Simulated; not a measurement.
## 1T (CdI2-type) ZrS2

The numbers are results of r²SCAN-D4 (plane waves, PAW), not measurements.

Run with plane-wave cutoff 560 eV, 12×12×6 k mesh (along the axes of the cell as run), Fermi–Dirac smearing 0.01 eV, scalar-relativistic PAW data made under PBE.

Cell: relaxed at this level.

```yaml
volume_per_atom: 23.20 Å³/atom
bulk_modulus: 23.8 GPa
equilibrium_lattice_constant_a: 3.680 Å
c axis length: 5.933 Å
band_gap: 1.25 eV
smallest_direct_gap_on_the_k_points_sampled: 1.88 eV
```

Measured, for comparison: band gap 1.7 eV (temperature not stated, not corrected to a static lattice, fundamental, indirect, our sources range from 1.68 to 1.78; as tabulated in Rybak et al. (2022), arXiv:2210.12074); lattice constant a 3.662 Å (temperature not stated, not corrected to a static lattice; as tabulated in Björkman (2014), arXiv:1406.2436); lattice parameter c 5.805 Å (temperature not stated, zero-point anharmonic expansion removed (computed with revB86b-DF2); no thermal correction; as tabulated in Björkman (2014), arXiv:1406.2436). Computed (rounded) less measured: lattice constant a +0.5 %, lattice parameter c +2.2 %.

Note: the bulk modulus comes from volumes at which shape and atoms were relaxed.

Spin–orbit coupling is not included.

It cost roughly 9 core-minutes of CPU time.
